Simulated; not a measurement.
# AlH+ (doublet): one geometry, many settings at distance Al1–H2 = 1.970 Å

Aim: run AlH+ (doublet) at one geometry under a spread of methods and options, and see what each costs and gives.

The runs use an electronic-structure code, Gaussian basis; the settings change from run to run.

27 further runs of the same task are left out: 4 for a known fault of the program, 17 that didn't finish, 6 set aside as unsound or not needed.

## Step 1: What is computed

The geometry derives from a PBE0/def2-TZVP stationary point (not a proven minimum). One bond is set to the value named and the two fragments are kept rigid.

2 atoms, charge 1, spin multiplicity 2.

Atoms are counted from 1 here; the program's logs count them from 0.

Bond lengths: Al1–H2 1.970 Å.

## Step 2: BCCD on UHF/6-31G*

in.yaml

```yaml
crystal:
  periodic: [false, false, false]
  atoms:
    - {symbol: Al, position_ang: [0.000000, 0.000000, 0.000000]}
    - {symbol: H, position_ang: [0.000000, 0.000000, 1.970000]}
basis:
  gaussian: {orbitals: "6-31G*"}
total_charge: 1
magnetization: {spin_polarized: true, initial_magnetization: 1}
correlation: {method: bccd, electrons: outside_noble_gas}
scf: {lower_state_search: light}
```

The run is started by

```sh
> dft run in.yaml --threads 1 --pin off --events-out ev --progress --plain --max-ram 2393MiB
```

The program printed:

```text
Functional definition: HF
  name "HF"
  cite "Fock, Z. Phys. 61, 126 (1930) doi:10.1007/BF01340294"
  parent pbe
  exchange = exact_x
  correlation = 0
197 factors; integrals over basis functions are off by at most 7.1e-4 eV
mean field evaluation 1: about -6588.9051 eV, gradient 5.0e0 eV
mean field evaluation 2: about -6588.9059 eV, gradient 5.0e0 eV
mean field evaluation 4: about -6589.4654 eV, gradient 1.1e0 eV
mean field evaluation 8: about -6589.5039 eV, gradient 4.9e-2 eV
mean field evaluation 16: about -6589.5006 eV, gradient 2.5e-1 eV
mean field -6589.50405239 eV, -242.1598073992 hartree, gradient 1.0e-6 eV, S^2 0.840334; 0 other end points of the search recorded, 0 dependent functions left out
5 core orbitals not correlated: weight in the atoms' cores, before any rotation towards them, 1.000 or more for the frozen orbitals, at most 0.000 for the correlated occupied ones
reference -6589.50405239 eV, -242.1598073992 hartree; 2, 1 occupied and 14, 15 virtual orbitals, 197 factors
second order -0.62110732 eV of doubles, -0.00000000 eV of singles
cycle   1  -0.83876042 eV  change   -2.2e-1 eV  update   5.9e-2
cycle   2  -1.03727067 eV  change   -2.0e-1 eV  update   3.7e-2
cycle   3  -1.05713941 eV  change   -2.0e-2 eV  update   1.3e-2
cycle   4  -1.06592098 eV  change   -8.8e-3 eV  update   3.4e-3
cycle   5  -1.06202126 eV  change    3.9e-3 eV  update   1.3e-3
cycle   6  -1.06416681 eV  change   -2.1e-3 eV  update   7.3e-4
cycle   7  -1.06353754 eV  change    6.3e-4 eV  update   4.3e-4
cycle   8  -1.06335774 eV  change    1.8e-4 eV  update   1.3e-4
cycle   9  -1.06341782 eV  change   -6.0e-5 eV  update   2.8e-5
cycle  10  -1.06339522 eV  change    2.3e-5 eV  update   6.7e-6
cycle  11  -1.06339729 eV  change   -2.1e-6 eV  update   1.2e-6
Total energy: -6590.56744968 eV, -242.1988865287 hartree
```

Run time: 0.24 s. Hardware: 1 thread of Arm Neoverse V2, shared host.

From the report: ⟨S²⟩ of the determinant 0.840 (pure doublet: 0.75); correlation -1.0634 eV; largest double amplitude 0.13.

## Step 3: CCSD(T)/STO-3G

in.yaml

```yaml
crystal:
  periodic: [false, false, false]
  atoms:
    - {symbol: Al, position_ang: [0.000000, 0.000000, 0.000000]}
    - {symbol: H, position_ang: [0.000000, 0.000000, 1.970000]}
basis:
  gaussian: {orbitals: STO-3G}
total_charge: 1
magnetization: {spin_polarized: true, initial_magnetization: 1}
hamiltonian: {xc: {name: PBE}, pseudopotentials: {relativity: none}}
correlation: {method: ccsd_t, electrons: outside_noble_gas}
scf: {lower_state_search: off}
```

The command is unchanged.

The program printed (excerpt; [...] marks lines left out):

```text
Functional definition: PBE
  name "PBE"
  cite "Perdew, Burke & Ernzerhof, Phys. Rev. Lett. 77, 3865 (1996) doi:10.1103/PhysRevLett.77.3865"
  parent pbe
[...]
102 factors; integrals over basis functions are off by at most 7.9e-6 eV
[...]
mean field -6521.18244285 eV, -239.6490345585 hartree, gradient 4.1e-6 eV, S^2 0.764029; 0 other end points of the search recorded, 0 dependent functions left out
5 core orbitals not correlated: weight in the atoms' cores, before any rotation towards them, 0.999 or more for the frozen orbitals, at most 0.000 for the correlated occupied ones
reference -6512.85653796 eV, -239.3430631973 hartree; 2, 1 occupied and 3, 4 virtual orbitals, 102 factors
second order -0.59543863 eV of doubles, -0.10976735 eV of singles
cycle   1  -1.01346427 eV  change   -3.0e-1 eV  update   6.4e-2
[...]
cycle  11  -1.25772243 eV  change    1.7e-7 eV  update   3.3e-8
perturbative correction -0.00743471 eV, -0.0002732206 hartree
Total energy: -6514.12169510 eV, -239.3895568648 hartree
Checks for a lower state left out: stability, starts, cluster_reference, orbital_swaps, neighbouring_geometries, increment
```

Run time: 0.24 s. Hardware: 1 thread of Arm Neoverse V2, shared host.

From the report: ⟨S²⟩ of the determinant 0.764 (pure doublet: 0.75); correlation -1.2652 eV; T1 0.040; largest double amplitude 0.15. The orbitals are Kohn-Sham ones, so correlation energy and T1 don't compare with those on Hartree-Fock orbitals.

## Step 4: CASCI(3,2)/aug-cc-pVDZ

in.yaml

```yaml
crystal:
  periodic: [false, false, false]
  atoms:
    - {symbol: Al, position_ang: [0.000000, 0.000000, 0.000000]}
    - {symbol: H, position_ang: [0.000000, 0.000000, 1.970000]}
basis:
  gaussian: {orbitals: aug-cc-pVDZ}
total_charge: 1
magnetization: {spin_polarized: false, initial_magnetization: 1}
correlation: {active_space: {window: {electrons: 3, orbitals: 2}, fixed_orbitals: true}}
scf: {lower_state_search: light}
```

Same command.

The program printed:

```text
Functional definition: HF
  name "HF"
  cite "Fock, Z. Phys. 61, 126 (1930) doi:10.1007/BF01340294"
  parent pbe
  exchange = exact_x
  correlation = 0
356 factors; integrals over basis functions are off by at most 5.4e-4 eV
mean field evaluation 1: about -6589.3665 eV, gradient 3.7e0 eV
mean field evaluation 2: about -6589.3665 eV, gradient 3.7e0 eV
mean field evaluation 4: about -6589.6044 eV, gradient 3.8e-1 eV
mean field evaluation 8: about -6589.6114 eV, gradient 2.6e-1 eV
mean field evaluation 16: about -6589.6400 eV, gradient 2.2e-4 eV
mean field evaluation 32: about -6589.6072 eV, gradient 7.4e-1 eV
mean field -6589.63997317 eV, -242.1648023955 hartree, gradient 1.9e-6 eV, S^2 0.750000; 2 other end points of the search recorded, 0 dependent functions left out
reference -6589.63997317 eV, -242.1648023955 hartree; 7, 6 occupied and 29, 30 virtual orbitals, 356 factors
state -6589.63997317 eV, -242.1648023955 hartree
Total energy: -6589.63997317 eV, -242.1648023955 hartree
```

It took 0.18 s on 1 thread of Arm Neoverse V2, shared host.

From the report: 2 determinants; active occupations 2.00, 1.00. With so small a space the active step adds no correlation: the energy is the mean field's.

## Step 5: BCCD(T) on UHF/6-31++G**

in.yaml

```yaml
crystal:
  periodic: [false, false, false]
  atoms:
    - {symbol: Al, position_ang: [0.000000, 0.000000, 0.000000]}
    - {symbol: H, position_ang: [0.000000, 0.000000, 1.970000]}
basis:
  gaussian: {orbitals: "6-31++G**"}
total_charge: 1
magnetization: {spin_polarized: true, initial_magnetization: 1}
correlation: {method: bccd_t, electrons: outside_noble_gas}
accuracy: high
output: {forces: true}
```

The command is unchanged.

The program printed (excerpt; [...] marks lines left out):

```text
Functional definition: HF
  name "HF"
  cite "Fock, Z. Phys. 61, 126 (1930) doi:10.1007/BF01340294"
  parent pbe
[...]
444 factors; integrals over basis functions are off by at most 3.7e-9 eV
[...]
mean field -6589.54019068 eV, -242.1611354566 hartree, gradient 6.0e-8 eV, S^2 0.839122; 0 other end points of the search recorded, 0 dependent functions left out
5 core orbitals not correlated: weight in the atoms' cores, before any rotation towards them, 1.000 or more for the frozen orbitals, at most 0.000 for the correlated occupied ones
reference -6589.54019068 eV, -242.1611354566 hartree; 2, 1 occupied and 22, 23 virtual orbitals, 444 factors
second order -0.68570304 eV of doubles, -0.00000000 eV of singles
cycle   1  -0.90281213 eV  change   -2.2e-1 eV  update   5.8e-2
[...]
cycle  22  -1.11988273 eV  change  -5.9e-11 eV  update  1.1e-10
perturbative correction -0.01245460 eV, -0.0004576981 hartree
[...]
Total energy: -6590.67252800 eV, -242.2027480858 hartree
Atom 0 at     0.000000     0.000000     0.000000 Å, force    -0.000000     0.000000     1.077627 eV/Å
Atom 1 at     0.000000     0.000000     1.970000 Å, force     0.000000    -0.000000    -1.077627 eV/Å
Dipole moment:     0.000000    -0.000000    -0.065840 e Å
```

Run time: 0.87 s. Hardware: 1 thread of Arm Neoverse V2, shared host.

From the report: ⟨S²⟩ of the determinant 0.839 (pure doublet: 0.75); correlation -1.1323 eV; largest double amplitude 0.11.

## Step 6: CCSD on ROHF/6-31G*

in.yaml

```yaml
crystal:
  periodic: [false, false, false]
  atoms:
    - {symbol: Al, position_ang: [0.000000, 0.000000, 0.000000]}
    - {symbol: H, position_ang: [0.000000, 0.000000, 1.970000]}
basis:
  gaussian: {orbitals: "6-31G*", fitting: {mean_field: def2-universal-jkfit}}
total_charge: 1
magnetization: {spin_polarized: false, initial_magnetization: 1}
correlation: {method: ccsd, electrons: outside_noble_gas, diis_vectors: 12}
output: {forces: true}
```

Launched as before.

The program printed (excerpt; [...] marks lines left out):

```text
Functional definition: HF
  name "HF"
  cite "Fock, Z. Phys. 61, 126 (1930) doi:10.1007/BF01340294"
  parent pbe
[...]
146 factors; integrals over basis functions are off by at most 1.3e-1 eV
[...]
mean field -6589.14831769 eV, -242.1467343901 hartree, gradient 9.9e-7 eV, S^2 0.750000; 3 other end points of the search recorded, 0 dependent functions left out
5 core orbitals not correlated: weight in the atoms' cores, before any rotation towards them, 1.000 or more for the frozen orbitals, at most 0.000 for the correlated occupied ones
reference -6589.14831769 eV, -242.1467343901 hartree; 2, 1 occupied and 14, 15 virtual orbitals, 146 factors
second order -0.81538636 eV of doubles, -0.12827180 eV of singles
cycle   1  -1.21531077 eV  change   -2.7e-1 eV  update   6.6e-2
[...]
cycle  12  -1.41967396 eV  change   -4.8e-7 eV  update   2.5e-7
[...]
Total energy: -6590.56799165 eV, -242.1989064459 hartree
Atom 0 at     0.000000     0.000000     0.000000 Å, force     0.000000    -0.000000     0.874016 eV/Å
Atom 1 at     0.000000     0.000000     1.970000 Å, force    -0.000000     0.000000    -0.874016 eV/Å
Dipole moment:    -0.000000    -0.000000    -0.054502 e Å
```

It took 0.21 s on 1 thread of Arm Neoverse V2, shared host.

From the report: correlation -1.4197 eV; T1 0.069; largest double amplitude 0.13.

## Step 7: CASSCF(3,9)/6-31G*

in.yaml

```yaml
crystal:
  periodic: [false, false, false]
  atoms:
    - {symbol: Al, position_ang: [0.000000, 0.000000, 0.000000]}
    - {symbol: H, position_ang: [0.000000, 0.000000, 1.970000]}
basis:
  gaussian: {orbitals: "6-31G*"}
total_charge: 1
magnetization: {spin_polarized: false, initial_magnetization: 1}
correlation: {active_space: {window: {electrons: 3, orbitals: 9}, states: [{multiplicity: 2, weights: [0.5, 0.5, 1]}, {multiplicity: 4, weights: [1]}]}}
```

Launched as before.

The program printed (excerpt; [...] marks lines left out):

```text
Functional definition: HF
  name "HF"
  cite "Fock, Z. Phys. 61, 126 (1930) doi:10.1007/BF01340294"
  parent pbe
[...]
325 factors; integrals over basis functions are off by at most 5.4e-8 eV
[...]
mean field -6589.14823517 eV, -242.1467313574 hartree, gradient 1.8e-6 eV, S^2 0.750000; 2 other end points of the search recorded, 0 dependent functions left out
reference -6589.14823517 eV, -242.1467313574 hartree; 7, 6 occupied and 14, 15 virtual orbitals, 325 factors
state -6590.46667405 eV, -242.1951830924 hartree
state -6586.94377681 eV, -242.0657190068 hartree
state -6586.93909529 eV, -242.0655469643 hartree
state -6585.52750178 eV, -242.0136718594 hartree
the orbitals are reached from those of the next higher spin: the first search ends at -6587.05283735 eV, -242.0697269077 hartree
Total energy: -6587.05727416 eV, -242.0698899577 hartree
```

Wall time 6 s (1 thread of Arm Neoverse V2, shared host).

From the report: 324 determinants; active occupations (of the averaged states) 1.34, 1.02, 0.51, 0.11, 0.01, 0.00, 0.00, 0.00, 0.00.

## Step 8: NEVPT2(1,4)/def2-mTZVP

in.yaml

```yaml
crystal:
  periodic: [false, false, false]
  atoms:
    - {symbol: Al, position_ang: [0.000000, 0.000000, 0.000000]}
    - {symbol: H, position_ang: [0.000000, 0.000000, 1.970000]}
basis:
  gaussian: {orbitals: def2-mTZVP, point_charges: [{charge: 0.50, position_ang: [4.052, 0.215, 0.885]}]}
total_charge: 1
magnetization: {spin_polarized: false, initial_magnetization: 1}
correlation: {method: sc_nevpt2, electrons: valence, active_space: {window: {electrons: 1, orbitals: 4}, states: [{multiplicity: 2, weights: [0.5, 0.5, 1, 0.5]}]}}
accuracy: high
scf: {lower_state_search: off}
output: {forces: true}
```

Same command.

The program printed (excerpt; [...] marks lines left out):

```text
Functional definition: HF
  name "HF"
  cite "Fock, Z. Phys. 61, 126 (1930) doi:10.1007/BF01340294"
  parent pbe
[...]
374 factors; integrals over basis functions are off by at most 3.2e-9 eV
[...]
mean field -6587.87330351 eV, -242.0998784831 hartree, gradient 9.4e-8 eV, S^2 0.750000; 0 other end points of the search recorded, 0 dependent functions left out
reference -6587.87330351 eV, -242.0998784831 hartree; 7, 6 occupied and 18, 19 virtual orbitals, 374 factors
state -6587.75414164 eV, -242.0954993651 hartree
state -6584.04096016 eV, -241.9590424625 hartree
state -6583.86523916 eV, -241.9525848350 hartree
state -6580.60548650 eV, -241.8327911344 hartree
state -6587.75414164 eV, -242.0954993651 hartree; corrected -6588.72380224 eV, -242.1311337350 hartree
state -6584.04096016 eV, -241.9590424625 hartree; corrected -6584.94541469 eV, -241.9922805534 hartree
state -6583.86523916 eV, -241.9525848350 hartree; corrected -6584.77837729 eV, -241.9861420422 hartree
state -6580.60548650 eV, -241.8327911344 hartree; corrected -6582.13778550 eV, -241.8891020838 hartree
[...]
WARN: the results are in doubt because close orbitals or states may skew the forces
Total energy: -6585.07275140 eV, -241.9969600913 hartree
Atom 0 at     0.000000     0.000000     0.000000 Å, force    -0.379287    -0.020125     1.252580 eV/Å
Atom 1 at     0.000000     0.000000     1.970000 Å, force     0.003708     0.000197    -1.336413 eV/Å
Dipole moment:    -0.075031    -0.003981    -0.108238 e Å
In doubt: close orbitals or states may skew the forces
Checks for a lower state left out: stability, starts, cluster_reference, orbital_swaps, neighbouring_geometries, increment
```

It took 0.3 s on 1 thread of Arm Neoverse V2, shared host.

From the report: 4 determinants; active occupations (of the averaged states) 0.40, 0.20, 0.20, 0.20. Mind the lines of doubt at the end of the log.

## Step 9: BCCD on UHF/def2-mTZVP

in.yaml

```yaml
crystal:
  periodic: [false, false, false]
  atoms:
    - {symbol: Al, position_ang: [0.000000, 0.000000, 0.000000]}
    - {symbol: H, position_ang: [0.000000, 0.000000, 1.970000]}
basis:
  gaussian: {orbitals: def2-mTZVP}
total_charge: 1
magnetization: {spin_polarized: true, initial_magnetization: 1}
correlation: {method: bccd, electrons: outside_noble_gas}
scf: {lower_state_search: off}
```

Launched as before.

The program printed (excerpt; [...] marks lines left out):

```text
Functional definition: HF
  name "HF"
  cite "Fock, Z. Phys. 61, 126 (1930) doi:10.1007/BF01340294"
  parent pbe
[...]
229 factors; integrals over basis functions are off by at most 6.5e-4 eV
[...]
mean field -6589.93974728 eV, -242.1758188911 hartree, gradient 2.3e-6 eV, S^2 0.840966; 0 other end points of the search recorded, 0 dependent functions left out
5 core orbitals not correlated: weight in the atoms' cores, before any rotation towards them, 1.000 or more for the frozen orbitals, at most 0.000 for the correlated occupied ones
reference -6589.93974728 eV, -242.1758188911 hartree; 2, 1 occupied and 18, 19 virtual orbitals, 229 factors
second order -0.60044367 eV of doubles, -0.00000000 eV of singles
cycle   1  -0.81471281 eV  change   -2.1e-1 eV  update   6.0e-2
[...]
cycle  12  -1.04865539 eV  change   -2.7e-7 eV  update   4.5e-7
Total energy: -6590.98840267 eV, -242.2143562658 hartree
Checks for a lower state left out: stability, starts, cluster_reference, orbital_swaps, neighbouring_geometries, increment
```

Run time: 0.21 s. Hardware: 1 thread of Arm Neoverse V2, shared host.

From the report: ⟨S²⟩ of the determinant 0.841 (pure doublet: 0.75); correlation -1.0487 eV; largest double amplitude 0.12.

## Step 10: CCSDT/pcseg-2

in.yaml

```yaml
crystal:
  periodic: [false, false, false]
  atoms:
    - {symbol: Al, position_ang: [0.000000, 0.000000, 0.000000]}
    - {symbol: H, position_ang: [0.000000, 0.000000, 1.970000]}
basis:
  gaussian: {orbitals: pcseg-2}
total_charge: 1
magnetization: {spin_polarized: true, initial_magnetization: 1}
hamiltonian: {xc: {name: PBE}}
correlation: {method: ccsdt, electrons: valence}
output: {forces: true}
```

Launched as before.

The program printed (excerpt; [...] marks lines left out):

```text
Functional definition: PBE
  name "PBE"
  cite "Perdew, Burke & Ernzerhof, Phys. Rev. Lett. 77, 3865 (1996) doi:10.1103/PhysRevLett.77.3865"
  parent pbe
[...]
536 factors; integrals over basis functions are off by at most 2.4e-7 eV
[...]
mean field -6599.68580089 eV, -242.5339797552 hartree, gradient 2.5e-6 eV, S^2 0.764786; 0 other end points of the search recorded, 0 dependent functions left out
5 core orbitals not correlated: weight in the atoms' cores, before any rotation towards them, 1.000 or more for the frozen orbitals, at most 0.000 for the correlated occupied ones
reference -6589.64673584 eV, -242.1650509193 hartree; 2, 1 occupied and 41, 42 virtual orbitals, 536 factors
second order -0.95967161 eV of doubles, -0.10482488 eV of singles
cycle   1  -1.25510766 eV  change   -1.9e-1 eV  update   5.1e-2
[...]
cycle  13  -1.43377674 eV  change    3.3e-7 eV  update   2.3e-7
[...]
Total energy: -6591.08051258 eV, -242.2177412426 hartree
Atom 0 at     0.000000     0.000000     0.000000 Å, force     0.000000     0.000000     1.205167 eV/Å
Atom 1 at     0.000000     0.000000     1.970000 Å, force    -0.000000    -0.000000    -1.205167 eV/Å
Dipole moment:     0.000000    -0.000000    -0.066500 e Å
```

Run time: 11 s. Hardware: 1 thread of Arm Neoverse V2, shared host.

From the report: ⟨S²⟩ of the determinant 0.765 (pure doublet: 0.75); correlation -1.4338 eV; T1 0.017; largest double amplitude 0.12. The orbitals are Kohn-Sham ones, so correlation energy and T1 don't compare with those on Hartree-Fock orbitals.

## Step 11: The runs in one table

 † marks a result that the program doubts.

```tsv
level	correlated	functions	energy (eV)	time
BCCD on UHF/6-31G*	outside noble gas	21	-6590.5674	0.24 s
CCSD(T)/STO-3G (on PBE orbitals)	outside noble gas	10	-6514.1217	0.24 s
CASCI(3,2)/aug-cc-pVDZ		36	-6589.6400	0.18 s
BCCD(T) on UHF/6-31++G**	outside noble gas	29	-6590.6725	0.87 s
CCSD on ROHF/6-31G*	outside noble gas	21	-6590.5680	0.21 s
CASSCF(3,9)/6-31G* (mean of several states)		21	-6587.0573	6 s
NEVPT2(1,4)/def2-mTZVP (mean of several states, beside a point charge) †	valence	25	-6585.0728	0.3 s
BCCD on UHF/def2-mTZVP	outside noble gas	25	-6590.9884	0.21 s
CCSDT/pcseg-2 (on PBE orbitals)	valence	48	-6591.0805	11 s
```

## Step 12: Results

| quantity | value |
| --- | --- |
| runs | 9 |
| quickest | CASCI(3,2)/aug-cc-pVDZ, 0.18 s |
| slowest | CCSDT/pcseg-2 (on PBE orbitals), 11 s |

**Reading.** Total energies in different bases, with other cores or another treatment of relativity can't be set against each other. CCSDT/pcseg-2 (on PBE orbitals) took 61 times as long as CASCI(3,2)/aug-cc-pVDZ; the jobs differ in more than the method.
